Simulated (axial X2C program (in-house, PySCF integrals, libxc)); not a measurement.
**ClAl: bond curves with and without spin–orbit coupling**

What are the state, bond length, wavenumber and bond energy of ClAl, and what does spin–orbit coupling change?

The runs use an in-house X2C program for linear molecules on PySCF integrals; all-electron X2C, Cl dyall-av3z, Al dyall-v3z.

All values are calculated.

## 1. Set-up

File task.json:

```json
{"zs": [17, 13], "q": 0, "bas": ["dyall-av3z", "dyall-v3z"], "levels": ["PBE0", "HF", "BLYP"], "cc": true, "r0": 2.25, "thr": -2.0, "nmax": 90, "npts": 10, "nst": 2, "ntry": 6}
```

Keys: zs atomic numbers; q charge; bas basis sets; levels methods (HF also brings MP2); cc coupled cluster on or off; r0 starting distance in Å; thr threshold in hartree for freezing inner shells (an s shell follows its p shell); nmax most natural virtual spinors; npts points asked for on the curve; nst determinants followed; ntry starts of the search.

Launch:

```sh
python so2c.py task.json out
```

Spin-free means the one-electron spin-free X2C Hamiltonian; two-component (2c) means X2C with spin–orbit coupling and atomic mean-field two-electron Coulomb and Gaunt terms. Basis: Cl dyall-av3z contracted to [9s8p3d2f], Al dyall-v3z contracted to [8s8p2d1f]; Gaussian nuclei, density fitting. Masses: Cl 34.969 u, Al 26.982 u.

Notation: σ, π±, δ± give the projection m of an orbital's angular momentum (0, ±1, ±2), α and β its spin, Λ and M_S the sums; ω is the projection of a spinor's total angular momentum and Ω the sum. Logs are in hartree.

After this run come: PBE0, spin-free; HF, spin-free; BLYP, spin-free; Correlated methods, spin-free; PBE0, 2c; HF, 2c; BLYP, 2c; MP2 and beyond, 2c.

What does the calculation give? Wanted: for each run, Hamiltonian; Re; ωe; De; μ.

As calculated:

Lowest determinant that the search found at its distance, spin-free: M_S = 0, Λ = 0 (closed shell).

Lowest determinant that the search found at its distance, 2c: Ω = 0 (closed shell).

```tsv
Hamiltonian	level	Re (Å)	ωe (cm⁻¹)	De (eV)	μ (D)
spin-free	PBE0	2.155	469	5.10	1.67
spin-free	HF	2.156	473	3.96	1.69
spin-free	MP2	2.156	475	5.29	n/a
spin-free	CCSD	2.156	475	4.99	n/a
spin-free	CCSD(T)	2.158	473	5.09	n/a
spin-free	BLYP	2.191	436	5.02	1.93
2c	PBE0	2.155	469	5.10	1.67
2c	HF	2.156	473	4.07	1.69
2c	MP2	2.156	475	5.25	n/a
2c	CCSD	2.156	475	4.95	n/a
2c	CCSD(T)	2.159	473	5.05	n/a
2c	BLYP	2.191	436	5.01	1.94
```

Dipoles are positive if Al is the positive end.

Measured (Huber and Herzberg, Constants of Diatomic Molecules, 1979): Re = 2.130113 Å, ωe = 481.3 cm⁻¹.

Differences from the measured constants (2c results):

```tsv
level	Re (mÅ)	ωe (%)
PBE0	+25	-2.6
HF	+26	-1.8
MP2	+26	-1.3
CCSD	+26	-1.3
CCSD(T)	+29	-1.7
BLYP	+61	-9.5
```

Judged by the measured constants: best bond length PBE0 (+25 mÅ), worst BLYP (+61 mÅ); best wavenumber MP2 and CCSD (-1.3 %), worst BLYP (-9.5 %). At CCSD(T), going from spin-free to two-component changes Re by 0 mÅ, ωe by 0.0 %; the spin-free picture holds up (part of it comes from the scalar share of the two-electron terms). De moves by -0.04 eV; both De rest on single-determinant atoms, which can miss part of an open shell's spin–orbit lowering.

De refers to Cl + Al, each in the lowest determinant found, which need not be this curve's own limit. Each curve is one determinant whose occupation by symmetry is held fixed; it was picked as the lowest of a PBE0 search that is not exhaustive. Closed shells are restricted here (equal orbitals for both partners), which fails at long range if the bond breaks into open shells. De is counted from the lowest determinant-based energies of the atoms at the same level, without counterpoise correction. CCSD and (T) use frozen natural virtuals with an MP2 correction for the truncation.

**Sources of the measured values.**

From Huber and Herzberg, Constants of Diatomic Molecules, 1979, for the gas: bond length Re 2.13011 Å; harmonic wavenumber ωe 481.3 cm⁻¹.

Run times: 11 timed runs behind this (inputs of 2 atoms) took 0.59 to 36 s of wall time each (median 1.7 s), on one thread of Intel Xeon at 2.3 GHz. The hosts were shared with other jobs.
